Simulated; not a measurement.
For chalcopyrite AgInSe2, PBEsol (PAW) gives:

| Property | Value |
|---|---|
| lattice constant a | 6.062 Å |
| c axis length | 11.879 Å |
| cohesive energy | 3.33 eV/atom |
| band gap | 0.00 eV |

Q: What does r²SCAN+rVV10 (plane waves, PAW) give for the same quantities?

A: 
- lattice constant a: 6.116 Å (grows by 0.9 %)
- lattice parameter c: 11.802 Å (decreases by 0.6 %)
- cohesive energy: 3.30 eV/atom (shrinks by 0.03 eV/atom)
- band gap: 0.36 eV (goes up by 0.36 eV)

For comparison: band gap 1.24 eV (measured, temperature not stated, not corrected to a static lattice, direct or pseudo-direct at Γ; as tabulated in Ghosh et al. (2024), arXiv:2401.16805).

Changes are worked out from the printed values.

Unless a cell is named, each level is at its own relaxed cell (PBEsol 27.28, r²SCAN+rVV10 27.59 Å³/atom).

Levels without +SOC leave out spin–orbit coupling, which shifts energies and cells of such heavy elements.

Levels without +SOC have no spin–orbit coupling; where heavier elements are present it shifts gaps, mostly down, and can invert bands. A gap of zero means that the bands touch or overlap. Density-functional gaps are differences of (generalised) Kohn–Sham levels.

Caveats: the relaxation could not lower the start's symmetry, so the cell can be a saddle point above a distorted one (PBEsol, r²SCAN+rVV10). The program's density-functional and Hartree–Fock values are scalar-relativistic unless marked +SOC, with PAW data made under PBE.
